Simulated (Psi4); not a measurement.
**LiCl (SMILES [Li][Cl]), step by step**

Aim: a structure relaxation (TPSS-D3(BJ)/6-311G**), then the harmonic vibrations, then the energy (CCSD(T)/def2-TZVP) of LiCl. 

The results are computed with Psi4 1.11.

**Measured values to compare with.**

Huber and Herzberg, Constants of Diatomic Molecules quotes, for the gas: bond length 2.02067 Å; harmonic wavenumber 643.31 cm⁻¹.

The runs below are set against these values where they give the same quantity.

## Step 1: The structure to begin with

LiCl has 2 atoms, charge 0, and is taken as a singlet. As SMILES, `[Li][Cl]`. The shape is that of a PBE0-D4/def2-TZVP optimisation. The run starts from this shape.

Bond lengths: Li1–Cl2 2.014 Å.

## Step 2: A structure relaxation at TPSS-D3(BJ)/6-311G(d,p) (density fitting) (run 1)

Input file clli.in:

```
memory 1600 mb

molecule mol {
  Li     0.857060    -0.306110     0.430800
  Cl    -0.857060     0.306110    -0.430800
  units angstrom
}

set {
  reference rks
  geom_maxiter 60
}

e, wfn = optimize('tpss-d3(bj)/6-311G**', return_wfn=True)
print_variables()
```

Run with:

```bash
$ psi4 -i clli.in -o clli.out -n 1
```

clli.out:

```text
Psi4 1.11 release

gradient() will perform analytic gradient computation.

   => Loading Basis Set <=

    Name: 6-311G**
    Role: ORBITAL
    Keyword: BASIS

   => TPSS-D3(BJ): Empirical Dispersion <=

        s6 =       1.000000
        s8 =       1.943500
        a1 =       0.453500
        a2 =       4.475200

         ---------------------------------------------------------
                                   SCF
                              RKS Reference
                        1 Threads,   1525 MiB Core
         ---------------------------------------------------------

  ==> Geometry <==

    Molecular point group: c2v
    Full point group: C_inf_v

    Geometry (in Angstrom), charge = 0, multiplicity = 1:

       Center              X                  Y                   Z               Mass
    ------------   -----------------  -----------------  -----------------  -----------------
         LI          -0.000000000000     0.000000000000     1.677274862128     7.016003436600
         CL           0.000000000000     0.000000000000    -0.336521369569    34.968852682000

  Running in c2v symmetry.

  Rotational constants: A = ************  B =      0.71136  C =      0.71136 [cm^-1]
  Rotational constants: A = ************  B =  21325.91355  C =  21325.91355 [MHz]
  Nuclear repulsion =   13.401573267131242

  Charge       = 0
  Multiplicity = 1
  Electrons    = 20
  Nalpha       = 10
  Nbeta        = 10

  ==> Algorithm <==

  SCF Algorithm Type is DF.
  DIIS enabled.
  MOM disabled.
  Fractional occupation disabled.
  Guess Type is SAD.
  Energy threshold   = 1.00e-08
  Density threshold  = 1.00e-08
  Integral threshold = 1.00e-12

  ==> Primary Basis <==

  Basis Set: 6-311G**
    Blend: 6-311G**
    Number of shells: 20
    Number of basis functions: 44
    Number of Cartesian functions: 46
    Spherical Harmonics?: true
    Max angular momentum: 2

  ==> DFT Potential <==

   => LibXC <=

    Version 7.1.2

   => Composite Functional: TPSS-D3BJ2B <=

    TPSS Meta-GGA XC Functional

    Deriv               =              1
    GGA                 =           TRUE
    Meta                =           TRUE

    Exchange Hybrid     =          FALSE
    MP2 Hybrid          =          FALSE

   => Exchange Functionals <=

    1.0000   XC_MGGA_X_TPSS

   => Correlation Functionals <=

    1.0000   XC_MGGA_C_TPSS

   => LibXC Density Thresholds  <==

    XC_MGGA_C_TPSS:  1.00E-15
    XC_MGGA_X_TPSS:  1.00E-15

   => Molecular Quadrature <=

    Radial Scheme          =       TREUTLER
    Pruning Scheme         =           NONE
    Nuclear Scheme         =       TREUTLER

    Blocking Scheme        =         OCTREE
    BS radius alpha        =              1
    Pruning alpha          =              1
    Radial Points          =             75
    Spherical Points       =            302
    Total Points           =          44168
    Total Blocks           =            430
    Max Points             =            254
    Max Functions          =             44
    Weights Tolerance      =       1.00E-15

   => Loading Basis Set <=

    Name: (6-311G** AUX)
    Role: JKFIT
    Keyword: DF_BASIS_SCF

  ==> Integral Setup <==

  DFHelper Memory: AOs need 0.003 GiB; user supplied 1.005 GiB.
  SCF_SUBTYPE=INCORE selected. In-core MEM_DF algorithm will be used.
  Using in-core AOs.

  ==> MemDFJK: Density-Fitted J/K Matrices <==

    J tasked:                   Yes
    K tasked:                    No
    wK tasked:                   No
    Memory [MiB]:              1029
    Algorithm:                 Core
    Schwarz Cutoff:           1E-12
    Mask sparsity (%):       0.0000
    Fitting Condition:        1E-10

   => Auxiliary Basis Set <=

  Basis Set: (6-311G** AUX)
    Blend: CC-PVTZ-JKFIT + DEF2-UNIVERSAL-JKFIT
    Number of shells: 54
    Number of basis functions: 172
    Number of Cartesian functions: 205
    Spherical Harmonics?: true
    Max angular momentum: 4

  Cached 100.0% of DFT collocation blocks in 0.113 [GiB].

  Minimum eigenvalue in the overlap matrix is 1.7804611805E-02.
  Reciprocal condition number of the overlap matrix is 4.9880555615E-03.
    Using symmetric orthogonalization.

  ==> Pre-Iterations <==

  SCF Guess: Superposition of Atomic Densities via on-the-fly atomic UHF (no occupation information).

   -------------------------
    Irrep   Nso     Nmo
   -------------------------
     A1        22      22
     A2         2       2
     B1        10      10
     B2        10      10
   -------------------------
    Total      44      44
   -------------------------

  ==> Iterations <==

                           Total Energy        Delta E     RMS |[F,P]|

   @DF-RKS iter SAD:  -467.53001201832996   -4.67530e+02   0.00000e+00
   @DF-RKS iter   1:  -467.72515541283337   -1.95143e-01   1.72286e-02 ADIIS/DIIS
   @DF-RKS iter   2:  -467.45942941835926    2.65726e-01   2.99015e-02 ADIIS/DIIS
   @DF-RKS iter   3:  -467.83063905993390   -3.71210e-01   2.32478e-03 ADIIS/DIIS
   @DF-RKS iter   4:  -467.83231715075215   -1.67809e-03   1.02381e-03 ADIIS/DIIS
   @DF-RKS iter   5:  -467.83270599377198   -3.88843e-04   1.90926e-04 ADIIS/DIIS
   @DF-RKS iter   6:  -467.83272197544335   -1.59817e-05   1.16066e-05 DIIS
   @DF-RKS iter   7:  -467.83272203214295   -5.66996e-08   3.67004e-07 DIIS
   @DF-RKS iter   8:  -467.83272203218814   -4.51905e-11   2.79420e-08 DIIS
   @DF-RKS iter   9:  -467.83272203218826   -1.13687e-13   2.05011e-09 DIIS
  Energy and wave function converged.

  ==> Post-Iterations <==

   Electrons on quadrature grid:
      Ntotal   =   19.9999988564 ; deviation = -1.144e-06

    Orbital Energies [Eh]
    ---------------------

    Doubly Occupied:

[... 14 lines left out ...]
    Final Occupation by Irrep:
[... 9 lines left out ...]
    Nuclear Repulsion Energy =             13.4015732671312424
[... 1 line left out ...]
    Two-Electron Energy =                 222.5988264647643575
[... 1 line left out ...]
    Empirical Dispersion Energy =          -0.0009162083997440
[... 1 line left out ...]
    Total Energy =                       -467.8327220321882578
[... 15 lines left out ...]
 Dipole Y            :          0.0000000           -0.0000000           -0.0000000
[... 71 lines left out ...]
    Weights Tolerance      =       1.00E-15
[... 35 lines left out ...]
	Measures of convergence in internal coordinates in au.
[... 6 lines left out ...]
	  Convergence Criteria     1.00e-06 *    3.00e-04 *             o    1.20e-03 *             o~
[... 114 lines left out ...]
                           Total Energy        Delta E     RMS |[F,P]|
[... 2 lines left out ...]
   @DF-RKS iter   1:  -467.83275053979401   -1.15615e-03   4.19421e-05 DIIS
[... 1 line left out ...]
   @DF-RKS iter   3:  -467.83275141006720   -1.39132e-06   4.59464e-06 DIIS
[... 1 line left out ...]
   @DF-RKS iter   5:  -467.83275141803836   -9.70488e-10   1.06728e-07 DIIS
[... 1 line left out ...]
  Energy and wave function converged.
[... 12 lines left out ...]
  @DF-RKS Final Energy:  -467.83275141804256
[... 4 lines left out ...]
    One-Electron Energy =                -673.5083675375387884
[... 1 line left out ...]
    DFT Exchange-Correlation Energy =     -30.2044824923899498
[... 1 line left out ...]
    VV10 Nonlocal Energy =                  0.0000000000000000
[... 15 lines left out ...]
 Dipole X            :          0.0000000            0.0000000            0.0000000
[... 1 line left out ...]
 Dipole Z            :          4.1155262           -1.3081108            2.8074154
[... 73 lines left out ...]
	                                 ==> Convergence Check <==
[... 6 lines left out ...]
	   Step    Total Energy     Delta E     Max Force     RMS Force      Max Disp      RMS Disp
[... 62 lines left out ...]
    Weights Tolerance      =       1.00E-15
[... 21 lines left out ...]
   @DF-RKS iter   0:  -467.83209079996885   -4.67832e+02   1.73044e-04
[... 1 line left out ...]
   @DF-RKS iter   2:  -467.83275507267922    1.72983e-07   3.55198e-05 DIIS
[... 1 line left out ...]
   @DF-RKS iter   4:  -467.83275553764724   -2.34996e-09   8.73813e-07 DIIS
[... 1 line left out ...]
   @DF-RKS iter   6:  -467.83275553798654   -1.81899e-12   3.08809e-09 DIIS
[... 26 lines left out ...]
    Final Occupation by Irrep:
[... 9 lines left out ...]
    Nuclear Repulsion Energy =             13.3046207642547962
[... 1 line left out ...]
    Two-Electron Energy =                 222.5080152275320415
[... 1 line left out ...]
    Empirical Dispersion Energy =          -0.0009159487019490
[... 1 line left out ...]
    Total Energy =                       -467.8327555379865430
[... 13 lines left out ...]
 L = 1.  Multiply by 2.5417464519 to convert [e a0] to [Debye]
 Dipole X            :          0.0000000            0.0000000            0.0000000
 Dipole Y            :          0.0000000            0.0000000            0.0000000
 Dipole Z            :          4.1279862           -1.3115830            2.8164033
 Magnitude           :                                                    2.8164033

 ------------------------------------------------------------------------------------

	total time  =          1 seconds =       0.02 minutes

         ------------------------------------------------------------
                                   SCF GRAD
         ------------------------------------------------------------

  ==> Geometry <==

    Molecular point group: c2v
    Full point group: C_inf_v

    Geometry (in Angstrom), charge = 0, multiplicity = 1:

       Center              X                  Y                   Z               Mass
    ------------   -----------------  -----------------  -----------------  -----------------
         LI           0.000000000000    -0.000000000000     1.689497382317     7.016003436600
         CL           0.000000000000     0.000000000000    -0.338973644582    34.968852682000

  Nuclear repulsion =   13.304620764254796

   => Molecular Quadrature <=

    Radial Scheme          =       TREUTLER
    Pruning Scheme         =           NONE
    Nuclear Scheme         =       TREUTLER

    Blocking Scheme        =         OCTREE
    BS radius alpha        =              1
    Pruning alpha          =              1
    Radial Points          =             75
    Spherical Points       =            302
    Total Points           =          44168
    Total Blocks           =            431
    Max Points             =            254
    Max Functions          =             44
    Weights Tolerance      =       1.00E-15

  -Total Gradient:
     Atom            X                  Y                   Z
    ------   -----------------  -----------------  -----------------
       1        0.000000000000    -0.000000000000    -0.000002009893
       2       -0.000000000000    -0.000000000000     0.000055341505

	total time  =          0 seconds =       0.00 minutes

    			-----------------------------------------

    			 OPTKING 3.0: for geometry optimizations

    			        with contributions from

    			-----------------------------------------

	                            ===> Fragment 1 <==

	 Z (Atomic Numbers)          Masses                          Geom
	       3.000000             7.016003          0.00000000 -0.00000000  3.19268734
	      17.000000            34.968853          0.00000000  0.00000000 -0.64056735

	 - Coordinate -           - BOHR/RAD -       - ANG/DEG -
	 R(1,2)           =         3.833255           2.028471

	        --- Internal Coordinate Step in ANG or DEG, aJ/ANG or AJ/DEG ---
	-------------------------------------------------------------------------------
	           Coordinate      Previous         Force          Change          New
	           ----------      --------        ------          ------        ------
	               R(1,2)       2.02847        0.00024        0.00017       2.02864
	-------------------------------------------------------------------------------

	                                 ==> Convergence Check <==

	Measures of convergence in internal coordinates in au.

	Criteria marked as inactive (o), active & met (*), and active & unmet ( ).

	----------------------------------------------------------------------------------------------
	   Step    Total Energy     Delta E     Max Force     RMS Force      Max Disp      RMS Disp
	----------------------------------------------------------------------------------------------
	  Convergence Criteria     1.00e-06 *    3.00e-04 *             o    1.20e-03 *             o
	----------------------------------------------------------------------------------------------
	     3    -467.83275554   -4.12e-06      2.87e-05 *    2.87e-05 o    3.14e-04 *    3.14e-04 o  ~
	----------------------------------------------------------------------------------------------

Next Geometry in Ang
	Fragment 1 (Ang)

	   Li   0.0000000000  -0.0000000000   1.6895804570
	   Cl   0.0000000000   0.0000000000  -0.3390567193

    Final optimized geometry and variables:
    Molecular point group: c2v
    Full point group: C_inf_v

    Geometry (in Angstrom), charge = 0, multiplicity = 1:

    LI          -0.000000000000     0.000000000000     1.689497382317
    CL           0.000000000000     0.000000000000    -0.338973644582

  Variable Map:
  ----------------------------------------------------------------------------
  "CURRENT ENERGY"                           =>    -467.832755537987
  "CURRENT REFERENCE ENERGY"                 =>    -467.832755537987
  "DD SOLVATION ENERGY"                      =>       0.000000000000
  "DFT FUNCTIONAL TOTAL ENERGY"              =>    -467.831839589285
  "DFT TOTAL ENERGY"                         =>    -467.832755537987
  "DFT VV10 ENERGY"                          =>       0.000000000000
  "DFT XC ENERGY"                            =>     -30.203736034916
  "DISPERSION CORRECTION ENERGY"             =>      -0.000915948702
  "GRID ELECTRONS ALPHA"                     =>       9.999999333605
  "GRID ELECTRONS BETA"                      =>       9.999999333605
  "GRID ELECTRONS TOTAL"                     =>      19.999998667209
  "NUCLEAR REPULSION ENERGY"                 =>      13.304620764255
  "ONE-ELECTRON ENERGY"                      =>    -673.440739546155
  "OPTIMIZATION ITERATIONS"                  =>       3.000000000000
  "PCM POLARIZATION ENERGY"                  =>       0.000000000000
  "PE ENERGY"                                =>       0.000000000000
  "SCF ITERATION ENERGY"                     =>    -467.832755537987
  "SCF ITERATIONS"                           =>       6.000000000000
  "SCF TOTAL ENERGY"                         =>    -467.832755537987
  "TPSS-D3(BJ) DISPERSION CORRECTION ENERGY" =>      -0.000915948702
  "TWO-ELECTRON ENERGY"                      =>     222.508015227532
  "XC GRID RADIAL POINTS"                    =>      75.000000000000
  "XC GRID SPHERICAL POINTS"                 =>     302.000000000000
  "XC GRID TOTAL POINTS"                     =>   44168.000000000000

  Array Variable Map:
  ----------------------------------------------------------------------------
  "-D GRADIENT"                              =>       0.000000000000 ... -0.000009495417 2 by 3
  "CURRENT DIPOLE"                           =>       0.000000000000 ... 2.816403269217 1 by 3
  "CURRENT GRADIENT"                         =>       0.000000000000 ... 0.000055341505 2 by 3
  "DFT TOTAL GRADIENT"                       =>       0.000000000000 ... 0.000055341505 2 by 3
  "DISPERSION CORRECTION GRADIENT"           =>       0.000000000000 ... -0.000009495417 2 by 3
  "SCF DIPOLE"                               =>       0.000000000000 ... 2.816403269217 1 by 3
  "SCF TOTAL ENERGIES"                       =>    -467.832090799969 ... -467.832755537987 1 by 7
  "SCF TOTAL GRADIENT"                       =>       0.000000000000 ... 0.000055341505 2 by 3
  "TPSS-D3(BJ) DISPERSION CORRECTION GRADIENT" =>       0.000000000000 ... -0.000009495417 2 by 3

    Psi4 run time: 0:00:06.80

[set-up sections that repeat, and orbital energies of the middle runs, are left out above]
```

Standard output:

```text
Optimizer: Optimization complete!
```

Run time: 7.8 s. Hardware: 1 thread of Intel Xeon 6975P-C (Granite Rapids), shared host; peak memory 0.35 GiB.

Steps, from the record of the run:

```tsv
step	energy from the first frame kept (eV)	largest force (eV/Å)
0	0.0000	0.1333
1	-0.0008	0.0496
2	-0.0009	0.0028
```

After the run. Bond lengths: Li1–Cl2 2.028 Å.

[end of part 1 of 2]
